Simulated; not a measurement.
# C₄H₁₀O₂: one molecule under many settings, part 2 of 2

Gaussian basis; the settings change from run to run. The steps go on from the part before.

### Step 8. PBE0/def2-SVP

This run has D4 dispersion.

Input file in.yaml:

```yaml
crystal:
  periodic: [false, false, false]
  atoms:
    - {symbol: C, position_ang: [0.628791, -0.973611, 1.949631]}
    - {symbol: O, position_ang: [1.586014, -0.475317, 1.047243]}
    - {symbol: C, position_ang: [1.266501, -0.660374, -0.305797]}
    - {symbol: C, position_ang: [0.344139, 0.387769, -0.880802]}
    - {symbol: O, position_ang: [-0.970556, 0.187058, -0.429131]}
    - {symbol: C, position_ang: [-1.855035, 1.156746, -0.916105]}
    - {symbol: H, position_ang: [-0.314619, -0.422553, 1.897240]}
    - {symbol: H, position_ang: [0.421178, -2.035431, 1.757363]}
    - {symbol: H, position_ang: [1.053866, -0.874818, 2.949257]}
    - {symbol: H, position_ang: [2.212575, -0.611275, -0.853481]}
    - {symbol: H, position_ang: [0.830463, -1.656747, -0.470809]}
    - {symbol: H, position_ang: [0.379725, 0.327388, -1.981448]}
    - {symbol: H, position_ang: [0.703070, 1.386729, -0.589387]}
    - {symbol: H, position_ang: [-1.894466, 1.149429, -2.014759]}
    - {symbol: H, position_ang: [-1.568106, 2.165730, -0.588546]}
    - {symbol: H, position_ang: [-2.846740, 0.926576, -0.526068]}
basis:
  gaussian: {orbitals: def2-SVP}
hamiltonian: {xc: {name: PBE0}, dispersion: d4}
```

Launch:

```sh
> dft run in.yaml --threads 2 --pin off --events-out ev --progress --plain --max-ram 32768MiB --backend cpu
```

The program printed:

```text
Functional definition: PBE0
  name "PBE0"
  cite "Adamo & Barone, J. Chem. Phys. 110, 6158 (1999) doi:10.1063/1.478522"
  cite "Perdew, Burke & Ernzerhof, Phys. Rev. Lett. 77, 3865 (1996) doi:10.1103/PhysRevLett.77.3865"
  parent pbe
  parameter a = 0.25
  parameter kappa = 0.804
  parameter beta = 0.06672455060314922
  exchange = (1 - a)*pbe_x(kappa = kappa, mu = beta*pi^2/3) + a*exact_x
  correlation = pbe_c(beta = beta)
1498 factors; their error is unknown
mean field evaluation 1: about -8382.6556 eV, gradient 5.0e1 eV
mean field evaluation 2: about -8381.8704 eV, gradient 5.5e1 eV
mean field evaluation 4: about -8388.4678 eV, gradient 2.4e0 eV
mean field evaluation 8: about -8388.4743 eV, gradient 9.6e-2 eV
mean field evaluation 16: about -8388.4637 eV, gradient 1.0e-4 eV
mean field -8388.46369804 eV, -308.2703549979 hartree, gradient 2.0e-5 eV, S^2 0.000000; 0 other end points of the search recorded, 0 dependent functions left out
reference -8388.46372594 eV, -308.2703560232 hartree; 25, 25 occupied and 109, 109 virtual orbitals, 1498 factors
Total energy: -8388.69803189 eV, -308.2789666081 hartree
```

It took 2.4 s on 2 threads of AMD EPYC 7R13, shared host; peak memory 0.29 GiB.

### Step 9. BLYP/6-31G*

This run has atoms shaken by 0.08 Å, D3(BJ) with three-body dispersion, high accuracy.

Input file in.yaml:

```yaml
crystal:
  periodic: [false, false, false]
  atoms:
    - {symbol: C, position_ang: [0.621333, -1.097927, 1.926973]}
    - {symbol: O, position_ang: [1.457761, -0.551372, 1.044010]}
    - {symbol: C, position_ang: [1.239335, -0.674483, -0.405280]}
    - {symbol: C, position_ang: [0.103463, 0.444030, -0.958259]}
    - {symbol: O, position_ang: [-1.075012, 0.211077, -0.389805]}
    - {symbol: C, position_ang: [-1.929429, 1.142641, -0.979457]}
    - {symbol: H, position_ang: [-0.268526, -0.400505, 1.777730]}
    - {symbol: H, position_ang: [0.441101, -2.035115, 1.738446]}
    - {symbol: H, position_ang: [1.125793, -0.839247, 2.786908]}
    - {symbol: H, position_ang: [2.196142, -0.757134, -0.837596]}
    - {symbol: H, position_ang: [0.873941, -1.681748, -0.540276]}
    - {symbol: H, position_ang: [0.307124, 0.434576, -1.984533]}
    - {symbol: H, position_ang: [0.631091, 1.394330, -0.711379]}
    - {symbol: H, position_ang: [-2.111309, 1.166648, -1.841707]}
    - {symbol: H, position_ang: [-1.563581, 2.254672, -0.650165]}
    - {symbol: H, position_ang: [-2.804020, 0.869280, -0.516347]}
basis:
  gaussian: {orbitals: "6-31G*"}
hamiltonian: {xc: {name: BLYP}, dispersion: d3bjatm}
accuracy: high
output: {forces: true}
```

Same command.

The program printed:

```text
Functional definition: BLYP
  name "BLYP"
  cite "Becke, Phys. Rev. A 38, 3098 (1988) doi:10.1103/PhysRevA.38.3098"
  cite "Lee, Yang & Parr, Phys. Rev. B 37, 785 (1988) doi:10.1103/PhysRevB.37.785"
  parameter beta = 0.0042
  parameter a = 0.04918
  parameter b = 0.132
  parameter c = 0.2533
  parameter d = 0.349
  exchange = b88_x(beta = beta)
  correlation = lyp_c(a = a, b = b, c = c, d = d)
2687 factors; integrals over basis functions are off by at most 1.0e-8 eV
mean field evaluation 1: about -8384.9066 eV, gradient 7.2e1 eV
mean field evaluation 2: about -8370.9824 eV, gradient 1.1e2 eV
mean field evaluation 4: about -8396.6603 eV, gradient 6.3e0 eV
mean field evaluation 8: about -8396.7216 eV, gradient 1.2e-1 eV
mean field evaluation 16: about -8396.7216 eV, gradient 1.5e-5 eV
mean field -8396.72164562 eV, -308.5738289741 hartree, gradient 3.6e-8 eV, S^2 0.000000; 0 other end points of the search recorded, 0 dependent functions left out
the calculation of the forces begins
reference -8396.72170354 eV, -308.5738311025 hartree; 25, 25 occupied and 85, 85 virtual orbitals, 2687 factors
Total energy: -8397.30462849 eV, -308.5952531995 hartree
Atom 0 at     0.621333    -1.097927     1.926973 Å, force    -2.891735     6.312681    -0.312789 eV/Å
Atom 1 at     1.457761    -0.551372     1.044010 Å, force     4.760366     1.966425    -4.692134 eV/Å
Atom 2 at     1.239335    -0.674483    -0.405280 Å, force    -3.079271     0.382891     2.401674 eV/Å
Atom 3 at     0.103463     0.444030    -0.958259 Å, force     7.642337    -1.530498     1.953984 eV/Å
Atom 4 at    -1.075012     0.211077    -0.389805 Å, force    -0.955908    -0.808775    -0.702853 eV/Å
Atom 5 at    -1.929429     1.142641    -0.979457 Å, force     2.686119     3.332405    14.101762 eV/Å
Atom 6 at    -0.268526    -0.400505     1.777730 Å, force    -0.521789    -1.421096     1.290778 eV/Å
Atom 7 at     0.441101    -2.035115     1.738446 Å, force    -1.439489    -6.103182    -0.575242 eV/Å
Atom 8 at     1.125793    -0.839247     2.786908 Å, force     0.577026    -0.205222     3.164495 eV/Å
Atom 9 at     2.196142    -0.757134    -0.837596 Å, force     1.553937     1.080720    -0.991617 eV/Å
Atom 10 at     0.873941    -1.681748    -0.540276 Å, force    -0.992229    -0.823953    -0.432657 eV/Å
Atom 11 at     0.307124     0.434576    -1.984533 Å, force    -1.058037    -0.523847    -2.744690 eV/Å
Atom 12 at     0.631091     1.394330    -0.711379 Å, force    -0.660275     0.409704     0.719363 eV/Å
Atom 13 at    -2.111309     1.166648    -1.841707 Å, force    -1.622477    -0.386843   -14.021294 eV/Å
Atom 14 at    -1.563581     2.254672    -0.650165 Å, force    -0.980151    -1.901273    -0.583345 eV/Å
Atom 15 at    -2.804020     0.869280    -0.516347 Å, force    -3.018425     0.219863     1.424565 eV/Å
Dipole moment:    -0.230238     0.047730    -0.355640 e Å
```

It took 7.5 s on 2 threads of AMD EPYC 7R13, shared host; peak memory 0.38 GiB.

Largest force 14.737 eV/Å, dipole 2.05 D.

### Step 10. revPBE0/cc-pVTZ

This run has atoms shaken by 0.03 Å.

Input file in.yaml:

```yaml
crystal:
  periodic: [false, false, false]
  atoms:
    - {symbol: C, position_ang: [0.626158, -0.968905, 1.973533]}
    - {symbol: O, position_ang: [1.582445, -0.465970, 1.083246]}
    - {symbol: C, position_ang: [1.230113, -0.645597, -0.319884]}
    - {symbol: C, position_ang: [0.330523, 0.418289, -0.862534]}
    - {symbol: O, position_ang: [-0.989931, 0.174145, -0.443245]}
    - {symbol: C, position_ang: [-1.849343, 1.145066, -0.917494]}
    - {symbol: H, position_ang: [-0.278956, -0.445578, 1.936061]}
    - {symbol: H, position_ang: [0.437226, -2.040671, 1.771871]}
    - {symbol: H, position_ang: [1.076029, -0.871948, 2.967114]}
    - {symbol: H, position_ang: [2.182374, -0.648930, -0.867144]}
    - {symbol: H, position_ang: [0.826196, -1.680530, -0.489379]}
    - {symbol: H, position_ang: [0.405643, 0.348547, -2.026729]}
    - {symbol: H, position_ang: [0.695851, 1.418800, -0.569438]}
    - {symbol: H, position_ang: [-1.925988, 1.193427, -2.023378]}
    - {symbol: H, position_ang: [-1.625521, 2.145902, -0.576790]}
    - {symbol: H, position_ang: [-2.879809, 0.961249, -0.460781]}
basis:
  gaussian: {orbitals: cc-pVTZ}
hamiltonian: {xc: {name: revPBE0}}
output: {forces: true}
```

Launch:

```sh
> dft run in.yaml --threads 2 --pin off --events-out ev --progress --plain --max-ram 32768MiB --backend cuda --devices 0, --max-vram 18GiB
```

The program printed:

```text
Functional definition: revPBE0
  name "revPBE0"
  cite "Zhang & Yang, Phys. Rev. Lett. 80, 890 (1998) doi:10.1103/PhysRevLett.80.890"
  cite "Adamo & Barone, J. Chem. Phys. 110, 6158 (1999) doi:10.1063/1.478522"
  cite "Perdew, Burke & Ernzerhof, Phys. Rev. Lett. 77, 3865 (1996) doi:10.1103/PhysRevLett.77.3865"
  parameter a = 0.25
  parameter kappa = 1.245
  parameter beta = 0.06672455060314922
  exchange = (1 - a)*pbe_x(kappa = kappa, mu = beta*pi^2/3) + a*exact_x
  correlation = pbe_c(beta = beta)
1626 factors; their error is unknown
mean field evaluation 1: about -8395.8912 eV, gradient 5.8e1 eV
mean field evaluation 2: about -8393.5182 eV, gradient 6.7e1 eV
mean field evaluation 4: about -8403.2010 eV, gradient 3.5e0 eV
mean field evaluation 8: about -8403.2189 eV, gradient 7.0e-2 eV
mean field evaluation 16: about -8403.1941 eV, gradient 3.1e-4 eV
mean field -8403.19414081 eV, -308.8116887851 hartree, gradient 3.4e-5 eV, S^2 0.000000; 0 other end points of the search recorded, 0 dependent functions left out
the calculation of the forces begins
reference -8403.19418557 eV, -308.8116904301 hartree; 25, 25 occupied and 295, 295 virtual orbitals, 1626 factors
Total energy: -8403.19418557 eV, -308.8116904301 hartree
Atom 0 at     0.626158    -0.968905     1.973533 Å, force     1.477274    -1.252125     0.359151 eV/Å
Atom 1 at     1.582445    -0.465970     1.083246 Å, force    -0.056351     0.018256    -1.678795 eV/Å
Atom 2 at     1.230113    -0.645597    -0.319884 Å, force     0.929312    -0.990867     1.119858 eV/Å
Atom 3 at     0.330523     0.418289    -0.862534 Å, force     0.187422    -0.392236    -1.825758 eV/Å
Atom 4 at    -0.989931     0.174145    -0.443245 Å, force     0.497984     0.098044    -0.052145 eV/Å
Atom 5 at    -1.849343     1.145066    -0.917494 Å, force    -2.508430     0.179044     0.263498 eV/Å
Atom 6 at    -0.278956    -0.445578     1.936061 Å, force    -1.541485     0.858962    -0.043102 eV/Å
Atom 7 at     0.437226    -2.040671     1.771871 Å, force    -0.047174     0.209949     0.151343 eV/Å
Atom 8 at     1.076029    -0.871948     2.967114 Å, force    -0.171659    -0.076259    -0.010998 eV/Å
Atom 9 at     2.182374    -0.648930    -0.867144 Å, force    -0.076811     0.309687     0.163796 eV/Å
Atom 10 at     0.826196    -1.680530    -0.489379 Å, force    -0.072779     0.829537     0.235647 eV/Å
Atom 11 at     0.405643     0.348547    -2.026729 Å, force    -0.223997     0.235117     1.600779 eV/Å
Atom 12 at     0.695851     1.418800    -0.569438 Å, force    -0.198238    -0.198578     0.017089 eV/Å
Atom 13 at    -1.925988     1.193427    -2.023378 Å, force     0.031743    -0.283784     0.326619 eV/Å
Atom 14 at    -1.625521     2.145902    -0.576790 Å, force     0.597170     0.550871     0.202863 eV/Å
Atom 15 at    -2.879809     0.961249    -0.460781 Å, force     1.176017    -0.095617    -0.829843 eV/Å
Dipole moment:    -0.169604     0.104777    -0.234952 e Å
```

It took 5.5 s on 1 × H100 (card shared with other runs) with 2 threads of AMD EPYC 7R13, shared host; peak host memory 0.87 GiB.

Largest force 2.529 eV/Å, dipole 1.48 D.

### Step 11. All runs side by side

```tsv
level	charge	multiplicity	geometry	functions	energy (eV)	time
r2SCAN0/def2-TZVP	0	1	relaxed	246	-8401.875	14 s
wB97X/cc-pVDZ	0	1	relaxed, point charge	134	-8402.608	7 s
rPW86-PBE/def2-SVPD	0	3	relaxed	206	-8404.972	65 s
PBE0/6-31G*	0	3	scaled, point charge	110	-8384.262	28 s
CCSD/def2-mTZVP	1	2	relaxed	154	-8373.637	34 s
revPBE0/aug-cc-pVTZ	0	1	shaken, point charge	506	-8399.828	5.5 s
PBE0/def2-SVP	0	1	relaxed	134	-8388.698	2.4 s
BLYP/6-31G*	0	1	shaken	110	-8397.305	7.5 s
revPBE0/cc-pVTZ	0	1	shaken	320	-8403.194	5.5 s
```

### Step 12. What came out

The summary covers parts 1 to 2.

```
                                         quantity                      value
                                             runs                          9
                                         quickest       PBE0/def2-SVP, 2.4 s
                                          slowest  rPW86-PBE/def2-SVPD, 65 s
spread of total energies, same state and geometry                    13.2 eV
```

**Reading.** Run time spans a factor of 27, from PBE0/def2-SVP to rPW86-PBE/def2-SVPD. The jobs differ in tasks and options as well as level. 
